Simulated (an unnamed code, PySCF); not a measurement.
Molecule: thiooxirane, C₂H₄S, net charge 0, singlet state. SMILES: C1CS1
Geometry: optimised at B3LYP-D3(BJ)/def2-TZVP (unnamed code).

B3LYP/6-311+G** beside other levels, property by property. Terms: atomisation electronic, to ground-state atoms; 6-311+G** with 5d, 6d on Na to Ar in the unnamed code; frozen cores in correlated levels; spin-orbit terms left out; non-relativistic; six Cartesian d functions in 6-31G* and its kin unless marked 5d; dispersion terms only where a functional's name holds one; open shells spin-unrestricted. Basis-set limits of correlation are two-point, X^-3; Hartree-Fock from the larger set. [CCSD(T)-MP2]/basis is that difference in the basis named. First-principles rows: single points at B3LYP-D3(BJ) geometries (unnamed code), with unscaled harmonic terms from B3LYP/6-31G* at its own minima, enthalpies of formation by atomisation with measured atoms.

Measured values: G2/97 table in ASE (Curtiss et al.); NIST CCCBDB, as tabulated in the package chemicals; they hold spin-orbit and core effects, anharmonicity. Coupled cluster (unnamed code) is a level with limits of its own, used here on species with T1 under 0.025 (0.045 for open shells) and stable references: RI-MP2/CBS(cc-pV(T+d)Z,cc-pV(Q+d)Z)+[CCSD(T)-MP2]/cc-pV(T+d)Z.

| property | B3LYP/6-311+G** (unnamed code) | BP86/def2-SVP (PySCF) | B3LYP/6-31G* (unnamed code) | M06-2X/6-31G* (5d) (PySCF) | to compare with |
|---|---|---|---|---|---|
| atomisation energy (kcal/mol) | 613.2 | 643.7 | 617.9 | 626.6 | 625.1 coupled cluster |
| enthalpy of formation at 298 K (kcal/mol) | 30.8 | 0.4 | 26.1 | 17.4 | 19.6 measured |
| size of the dipole moment (D) | 2.06 | 1.81 | 2.11 | 2.09 | 1.85 measured |

As the rows show:
- atomisation energy: B3LYP/6-311+G** lies 11.9 kcal/mol below coupled cluster.
- enthalpy of formation at 298 K: B3LYP/6-311+G** lies 11.2 kcal/mol above the measured value.
- size of the dipole moment: B3LYP/6-311+G** lies 0.21 D above the measured value.

The properties are those with a value to compare with, at most eight drawn at random. No case is left out for the size of its miss. Left out are saddle points of the reference geometry, anions that the best level run finds unbound, excited spin states, species near biochemistry, cases with under five habitual levels, runs that failed or whose electronic state is in doubt, and table entries that another table contradicts.
